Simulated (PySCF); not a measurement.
# C4H5N (SMILES N#CC1CC1): B2PLYP/def2-SVP

Aim: the energy change on altering one bond length of C4H5N at B2PLYP/def2-SVP, from 2 runs. The job is set up through a Python script.

Program for the calculation: PySCF 2.14.0.

1 further run of the same task is left out (set aside as unsound or not needed).

### 1 Starting point

The species is C4H5N (10 atoms), meant as a singlet with charge 0. SMILES: `N#CC1CC1`. The shape is that of a GFN2-xTB optimisation.

Bond lengths: N1–C2 1.145 Å, C2–C3 1.420 Å, C3–C4 1.510 Å, C3–C5 1.510 Å, C4–C5 1.490 Å, C3–H6 1.084 Å, C4–H7 1.079 Å, C4–H8 1.080 Å, C5–H9 1.080 Å, C5–H10 1.079 Å. Some angles: N1–C2–C3 179.6°, C2–C3–C4 118.6°, C2–C3–C5 118.5°, C4–C3–C5 59.1°, C3–C4–C5 60.4°, C3–C5–C4 60.4°, C2–C3–H6 113.6°, C4–C3–H6 118.3°, C5–C3–H6 118.4°, C3–C4–H7 117.3°.

### 2 A single-point energy at B2PLYP/def2-SVP

geometry.xyz reads:

```xyz
10
C4H5N
N     -0.806010    -1.591310     2.130890
C     -0.222950    -1.021330     1.327170
C      0.492030    -0.309080     0.328590
C     -0.147400    -0.128690    -1.026880
C     -0.029760     1.038750    -0.108230
H      1.564920    -0.454880     0.376160
H      0.498810    -0.181240    -1.889910
H     -1.123580    -0.563380    -1.181130
H     -0.924950     1.406680     0.370210
H      0.698890     1.804480    -0.326860
```

run.py reads:

```python
from pyscf import gto, dft, mp

mol = gto.Mole()
mol.atom = 'geometry.xyz'
mol.charge = 0
mol.basis = 'def2-svp'
mol.max_memory = 1860
mol.verbose = 4
mol.spin = 0
mol.build()

myscf = dft.RKS(mol)
myscf.xc = '0.53*HF + 0.47*B88, 0.73*LYP'
myscf.grids.level = 5
myscf.conv_tol = 1e-10
myscf.kernel()
if not myscf.converged:
    myscf = myscf.newton().run(myscf.mo_coeff, myscf.mo_occ)

pt = mp.MP2(myscf, frozen=5).run()
e_tot = myscf.e_tot + 0.27 * pt.e_corr
print('PT2 part  %.8f' % (0.27 * pt.e_corr))
print(f'total energy: {e_tot:.8f} hartree')
```

Run with:

```bash
OMP_NUM_THREADS=1 python run.py
```

What it wrote:

```text
PySCF version 2.14.0

[INPUT] num. atoms = 10
[INPUT] num. electrons = 36
[INPUT] charge = 0
[INPUT] spin (= nelec alpha-beta = 2S) = 0
[INPUT] symmetry False subgroup None
[INPUT] Mole.unit = angstrom
[INPUT] Symbol           X                Y                Z      unit          X                Y                Z       unit  Magmom
[INPUT]  1 N     -0.806010000000  -1.591310000000   2.130890000000 AA   -1.523138153661  -3.007140079282   4.026798501574 Bohr   0.0
[INPUT]  2 C     -0.222950000000  -1.021330000000   1.327170000000 AA   -0.421314439472  -1.930033982802   2.507987820739 Bohr   0.0
[INPUT]  3 C      0.492030000000  -0.309080000000   0.328590000000 AA    0.929801945070  -0.584076550581   0.620945107271 Bohr   0.0
[INPUT]  4 C     -0.147400000000  -0.128690000000  -1.026880000000 AA   -0.278545630761  -0.243188854970  -1.940521962793 Bohr   0.0
[INPUT]  5 C     -0.029760000000   1.038750000000  -0.108230000000 AA   -0.056238249467   1.962953011892  -0.204525058462 Bohr   0.0
[INPUT]  6 H      1.564920000000  -0.454880000000   0.376160000000 AA    2.957270206854  -0.859598619542   0.710839379016 Bohr   0.0
[INPUT]  7 H      0.498810000000  -0.181240000000  -1.889910000000 AA    0.942614288194  -0.342493962816  -3.571412300077 Bohr   0.0
[INPUT]  8 H     -1.123580000000  -0.563380000000  -1.181130000000 AA   -2.123258479039  -1.064633904057  -2.232012217508 Bohr   0.0
[INPUT]  9 H     -0.924950000000   1.406680000000   0.370210000000 AA   -1.747902178916   2.658239944903   0.699595508575 Bohr   0.0
[INPUT] 10 H      0.698890000000   1.804480000000  -0.326860000000 AA    1.320710691197   3.409972997255  -0.617675881075 Bohr   0.0

nuclear repulsion = 148.95578707309
number of shells = 45
number of NR pGTOs = 155
number of NR cGTOs = 95
basis = def2-svp
ecp = {}

******** <class 'pyscf.dft.rks.RKS'> ********
method = RKS
initial guess = minao
damping factor = 0
level_shift factor = 0
DIIS = <class 'pyscf.scf.diis.CDIIS'>
diis_start_cycle = 1
diis_space = 8
diis_damp = 0
SCF conv_tol = 1e-10
SCF conv_tol_grad = None
SCF max_cycles = 50
direct_scf = True
direct_scf_tol = 1e-13
XC library pyscf.dft.libxc version 7.0.0
    S. Lehtola, C. Steigemann, M. J.T. Oliveira, and M. A.L. Marques.,  SoftwareX 7, 1–5 (2018)
XC functionals = 0.53*HF + 0.47*B88, 0.73*LYP
    A. D. Becke.,  Phys. Rev. A 38, 3098 (1988)
    C. Lee, W. Yang, and R. G. Parr.,  Phys. Rev. B 37, 785 (1988)
    B. Miehlich, A. Savin, H. Stoll, and H. Preuss.,  Chem. Phys. Lett. 157, 200 (1989)
radial grids:
    Treutler-Ahlrichs [JCP 102, 346 (1995); DOI:10.1063/1.469408] (M4) radial grids

becke partition: Becke, JCP 88, 2547 (1988); DOI:10.1063/1.454033
pruning grids: <function nwchem_prune>
grids dens level: 5
symmetrized grids: False
atomic radii adjust function: <function treutler_atomic_radii_adjust>
small_rho_cutoff = 0
Set gradient conv threshold to 1e-05
Initial guess from minao.
tot grids = 331728
init E= -210.393305046974
  HOMO = -0.322171620243207  LUMO = 0.00806351497354004  gap/eV = 8.98616
cycle= 1 E= -209.467322430742  delta_E= 0.926  |g|= 0.45  |ddm|= 3.35
  HOMO = -0.324083497409981  LUMO = 0.063929964426034  gap/eV = 10.55838
cycle= 2 E= -209.414145637881  delta_E= 0.0532  |g|= 0.71  |ddm|= 0.993
  HOMO = -0.346211430186206  LUMO = 0.0770983290310094  gap/eV = 11.51885
cycle= 3 E= -209.525139439905  delta_E= -0.111  |g|= 0.0288  |ddm|= 0.591
  HOMO = -0.354055062471332  LUMO = 0.0780929651286519  gap/eV = 11.75935
cycle= 4 E= -209.525449181154  delta_E= -0.00031  |g|= 0.0132  |ddm|= 0.0856
  HOMO = -0.351781510880635  LUMO = 0.0791328077517885  gap/eV = 11.72578
cycle= 5 E= -209.525493860095  delta_E= -4.47e-05  |g|= 0.00303  |ddm|= 0.0176
  HOMO = -0.35192495521393  LUMO = 0.0789972446277494  gap/eV = 11.72599
cycle= 6 E= -209.525496396885  delta_E= -2.54e-06  |g|= 0.00114  |ddm|= 0.00461
  HOMO = -0.352050697702481  LUMO = 0.0789500710889626  gap/eV = 11.72813
cycle= 7 E= -209.525496745671  delta_E= -3.49e-07  |g|= 0.000294  |ddm|= 0.00195
  HOMO = -0.352034553182142  LUMO = 0.0789662862957532  gap/eV = 11.72813
cycle= 8 E= -209.525496775028  delta_E= -2.94e-08  |g|= 5.57e-05  |ddm|= 0.000465
  HOMO = -0.35204132843584  LUMO = 0.0789671893314821  gap/eV = 11.72834
cycle= 9 E= -209.525496777435  delta_E= -2.41e-09  |g|= 1.67e-05  |ddm|= 0.000116
  HOMO = -0.352040391459316  LUMO = 0.0789680441561331  gap/eV = 11.72834
cycle= 10 E= -209.525496777731  delta_E= -2.95e-10  |g|= 7.01e-06  |ddm|= 4.47e-05
  HOMO = -0.352041503046185  LUMO = 0.0789677049448345  gap/eV = 11.72836
cycle= 11 E= -209.52549677776  delta_E= -2.9e-11  |g|= 3.32e-06  |ddm|= 1.52e-05
  HOMO = -0.35204118371573  LUMO = 0.0789679706571302  gap/eV = 11.72836
Extra cycle  E= -209.525496777758  delta_E= 1.31e-12  |g|= 3.99e-06  |ddm|= 7.82e-06
converged SCF energy = -209.525496777758

******** <class 'pyscf.mp.mp2.RMP2'> ********
nocc = 13, nmo = 90
frozen orbitals 5
E(RMP2) = -210.371937179121  E_corr = -0.846440401362728
E(SCS-RMP2) = -210.355890143472  E_corr = -0.830393365714225
E_corr(same-spin) = -0.213848210678132
E_corr(oppo-spin) = -0.632592190684595
PT2 part  -0.22853891
total energy: -209.75403569 hartree
```

It took 27 s on 1 thread of Intel Xeon at 2.70GHz, shared host; peak memory 0.48 GiB.

### 3 The distorted shape, same level

input.py reads:

```python
from pyscf import gto, dft, mp

mol = gto.Mole()
mol.atom = '''
N     -3.175416    -4.743500     4.522561
C     -2.073593    -3.666394     3.003750
C     -0.722476    -2.320436     1.116707
C     -1.930824    -1.979549    -1.444760
C     -1.708517     0.226593     0.291237
H      1.304992    -2.595958     1.206601
H     -0.709664    -2.078854    -3.075650
H     -3.775537    -2.800994    -1.736250
H     -3.400180     0.921880     1.195358
H      1.320711     3.409973    -0.617676
'''
mol.basis = 'def2-svp'
mol.max_memory = 1860
mol.verbose = 4
mol.unit = 'bohr'
mol.build()

myscf = dft.RKS(mol)
myscf.xc = '0.53*HF + 0.47*B88, 0.73*LYP'
myscf.grids.level = 5
myscf.conv_tol = 1e-10
myscf.kernel()
if not myscf.converged:
    myscf = myscf.newton().run(myscf.mo_coeff, myscf.mo_occ)

pt = mp.MP2(myscf, frozen=5).run()
etot = myscf.e_tot + 0.27 * pt.e_corr
print('PT2 part  %.8f' % (0.27 * pt.e_corr))
print('E(%s) = %.9f' % ('B2PLYP', etot))
```

Run with:

```bash
OMP_NUM_THREADS=1 python input.py
```

What it wrote:

```text
PySCF version 2.14.0

[INPUT] num. atoms = 10
[INPUT] num. electrons = 36
[INPUT] charge = 0
[INPUT] spin (= nelec alpha-beta = 2S) = 0
[INPUT] symmetry False subgroup None
[INPUT] Mole.unit = bohr
[INPUT] Symbol           X                Y                Z      unit          X                Y                Z       unit  Magmom
[INPUT]  1 N     -1.680357782391  -2.510152099999   2.393236216196 AA   -3.175416000000  -4.743500000000   4.522561000000 Bohr   0.0
[INPUT]  2 C     -1.097298160323  -1.940172151054   1.589516047301 AA   -2.073593000000  -3.666394000000   3.003750000000 Bohr   0.0
[INPUT]  3 C     -0.382317834637  -1.227921850598   0.590935895675 AA   -0.722476000000  -2.320436000000   1.116707000000 Bohr   0.0
[INPUT]  4 C     -1.021748059097  -1.047532218699  -0.764534067249 AA   -1.930824000000  -1.979549000000  -1.444760000000 Bohr   0.0
[INPUT]  5 C     -0.904108260869   0.119907851754   0.154115983377 AA   -1.708517000000   0.226593000000   0.291237000000 Bohr   0.0
[INPUT]  6 H      0.690572026833  -1.373721814105   0.638505751873 AA    1.304992000000  -2.595958000000   1.206601000000 Bohr   0.0
[INPUT]  7 H     -0.375538016210  -1.100082161630  -1.627563888766 AA   -0.709664000000  -2.078854000000  -3.075650000000 Bohr   0.0
[INPUT]  8 H     -1.997928139385  -1.482222192724  -0.918783932460 AA   -3.775537000000  -2.800994000000  -1.736250000000 Bohr   0.0
[INPUT]  9 H     -1.799297769026   0.487837887203   0.632556212491 AA   -3.400180000000   0.921880000000   1.195358000000 Bohr   0.0
[INPUT] 10 H      0.698890163411   1.804480001453  -0.326860062932 AA    1.320711000000   3.409973000000  -0.617676000000 Bohr   0.0

nuclear repulsion = 145.711846077537
number of shells = 45
number of NR pGTOs = 155
number of NR cGTOs = 95
basis = def2-svp
ecp = {}

******** <class 'pyscf.dft.rks.RKS'> ********
method = RKS
initial guess = minao
damping factor = 0
level_shift factor = 0
DIIS = <class 'pyscf.scf.diis.CDIIS'>
diis_start_cycle = 1
diis_space = 8
diis_damp = 0
SCF conv_tol = 1e-10
SCF conv_tol_grad = None
SCF max_cycles = 50
direct_scf = True
direct_scf_tol = 1e-13
XC library pyscf.dft.libxc version 7.0.0
    S. Lehtola, C. Steigemann, M. J.T. Oliveira, and M. A.L. Marques.,  SoftwareX 7, 1–5 (2018)
XC functionals = 0.53*HF + 0.47*B88, 0.73*LYP
    A. D. Becke.,  Phys. Rev. A 38, 3098 (1988)
    C. Lee, W. Yang, and R. G. Parr.,  Phys. Rev. B 37, 785 (1988)
    B. Miehlich, A. Savin, H. Stoll, and H. Preuss.,  Chem. Phys. Lett. 157, 200 (1989)
radial grids:
    Treutler-Ahlrichs [JCP 102, 346 (1995); DOI:10.1063/1.469408] (M4) radial grids

becke partition: Becke, JCP 88, 2547 (1988); DOI:10.1063/1.454033
pruning grids: <function nwchem_prune>
grids dens level: 5
symmetrized grids: False
atomic radii adjust function: <function treutler_atomic_radii_adjust>
small_rho_cutoff = 0
Set gradient conv threshold to 1e-05
Initial guess from minao.
tot grids = 331728
init E= -210.100184647519
  HOMO = -0.246299033651923  LUMO = -0.135518151290954  gap/eV = 3.01450
cycle= 1 E= -209.265767182809  delta_E= 0.834  |g|= 0.458  |ddm|= 3.33
  HOMO = -0.324888559087464  LUMO = -0.124143949406828  gap/eV = 5.46254
cycle= 2 E= -209.209449569717  delta_E= 0.0563  |g|= 0.731  |ddm|= 1.02
  HOMO = -0.314939111524533  LUMO = -0.0998683125103157  gap/eV = 5.85237
cycle= 3 E= -209.328710718876  delta_E= -0.119  |g|= 0.0422  |ddm|= 0.605
  HOMO = -0.306590485317604  LUMO = -0.0893533876353056  gap/eV = 5.91132
cycle= 4 E= -209.328609274503  delta_E= 0.000101  |g|= 0.0496  |ddm|= 0.129
  HOMO = -0.306412291345939  LUMO = -0.0878080287633969  gap/eV = 5.94852
cycle= 5 E= -209.329577344767  delta_E= -0.000968  |g|= 0.0092  |ddm|= 0.058
  HOMO = -0.307960727025496  LUMO = -0.0894123435506615  gap/eV = 5.94700
cycle= 6 E= -209.329600970834  delta_E= -2.36e-05  |g|= 0.00236  |ddm|= 0.0128
  HOMO = -0.307910439623952  LUMO = -0.0892123919993888  gap/eV = 5.95108
cycle= 7 E= -209.329602854808  delta_E= -1.88e-06  |g|= 0.000775  |ddm|= 0.00479
  HOMO = -0.307826616666057  LUMO = -0.0891159463552911  gap/eV = 5.95142
cycle= 8 E= -209.329603083539  delta_E= -2.29e-07  |g|= 0.00023  |ddm|= 0.00121
  HOMO = -0.307822359196367  LUMO = -0.0891010584851628  gap/eV = 5.95171
cycle= 9 E= -209.329603102897  delta_E= -1.94e-08  |g|= 5.23e-05  |ddm|= 0.000399
  HOMO = -0.307823571518439  LUMO = -0.0890995304103437  gap/eV = 5.95178
cycle= 10 E= -209.329603104874  delta_E= -1.98e-09  |g|= 1.78e-05  |ddm|= 0.000118
  HOMO = -0.307823884397071  LUMO = -0.0890997452643938  gap/eV = 5.95179
cycle= 11 E= -209.329603105112  delta_E= -2.38e-10  |g|= 1.06e-05  |ddm|= 3.9e-05
  HOMO = -0.307823673515013  LUMO = -0.0890991198707347  gap/eV = 5.95180
cycle= 12 E= -209.329603105183  delta_E= -7.11e-11  |g|= 2.68e-06  |ddm|= 2.31e-05
  HOMO = -0.30782387999002  LUMO = -0.0890993213115108  gap/eV = 5.95180
Extra cycle  E= -209.329603105188  delta_E= -5.06e-12  |g|= 2.3e-06  |ddm|= 5.95e-06
converged SCF energy = -209.329603105188

******** <class 'pyscf.mp.mp2.RMP2'> ********
nocc = 13, nmo = 90
frozen orbitals 5
E(RMP2) = -210.231313774981  E_corr = -0.901710669793488
E(SCS-RMP2) = -210.221991828189  E_corr = -0.892388723001712
E_corr(same-spin) = -0.218843170096701
E_corr(oppo-spin) = -0.682867499696787
PT2 part  -0.24346188
E(B2PLYP) = -209.573064986
```

Wall time 36 s (1 thread of Intel Xeon at 2.70GHz, shared host); peak memory 0.48 GiB.

### 4 What came out

At B2PLYP/def2-SVP, 5 core orbitals frozen:

| quantity | value |
| --- | --- |
| first shape: total energy | -209.75404 Eh |
| first shape: dipole moment (SCF part) | 4.18 D |
| first shape: HOMO energy (SCF part's orbitals) | -9.58 eV |
| first shape: LUMO energy (SCF part's orbitals) | 2.15 eV |
| first shape: HOMO–LUMO gap (SCF part's orbitals) | 11.73 eV |
| distorted shape: total energy | -209.57306 Eh |
| distorted shape: dipole moment (SCF part) | 2.99 D |
| distorted shape: HOMO energy (SCF part's orbitals) | -8.38 eV |
| distorted shape: LUMO energy (SCF part's orbitals) | -2.42 eV |
| distorted shape: HOMO–LUMO gap (SCF part's orbitals) | 5.95 eV |
| energy change with the C5–H10 bond stretched from 1.079 to 2.375 Å | 4.924 eV |

What this shows: With the C5–H10 bond stretched from 1.079 to 2.375 Å the energy rises by 4.92 eV (114 kcal/mol). The first shape isn't relaxed at this level, so the change isn't measured from a minimum. A restricted reference can't describe the breaking bond well at this length. Mulliken charges (first shape) run from -0.23 on C3 to +0.08 on H6. Mulliken charges (distorted shape) run from -0.20 on C3 to +0.10 on H6.
